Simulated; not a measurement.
According to r²SCAN+D4 (plane waves, PAW), Ti in the hcp (Mg type) structure (P6_3/mmc) relaxes to a = 2.930 Å, c = 4.633 Å. Ti has 12 nearest neighbours from 2.87 Å (anticuboctahedral).

Electronic character: metallic (no gap).

The bulk modulus is 118 GPa. The relaxed-ion elastic constants in GPa are C11 = 179, C12 = 99.4, C13 = 76.8, C33 = 198, C44 = 48.1. The elastic constants imply a Debye temperature near 412 K.

Measured, for comparison: V (Å³/atom) 17.50 [static lattice; 0 K; as given in K. Lejaeghere, V. Van Speybroeck, G. Van Oost et al., Critical reviews in solid state and materials sciences (2013), arXiv:1204.2733] against 17.22; B₀ (GPa) 108 [static lattice; 0 K; as given in Vázquez-Parga, Fernández-Martínez, Viñes, J. Chem. Theory Comput. (2023), doi:10.1021/acs.jctc.3c00612] against 118; C11 (GPa) 176 [0 K or low temperature; 4 K; as given in Alberto Ferrari, Malte Schröder, Yury Lysogorskiy et al., Modelling and Simulation in Materials Science and Engineering (2019), arXiv:1905.01197] against 179. The calculation is for a static lattice.

The r²SCAN+D4 relaxation kept the symmetry of its start. The run is not spin-polarised. The pairwise dispersion correction was not fitted to metals. As this level gives no gap, shear constants depend on the k-mesh and smearing (Fermi–Dirac, 0.1 eV here). Axis ratios of metals converge slowly with the k-mesh, so a and c are less sure than the volume.

Potentials: the later of the program's two PAW sets.
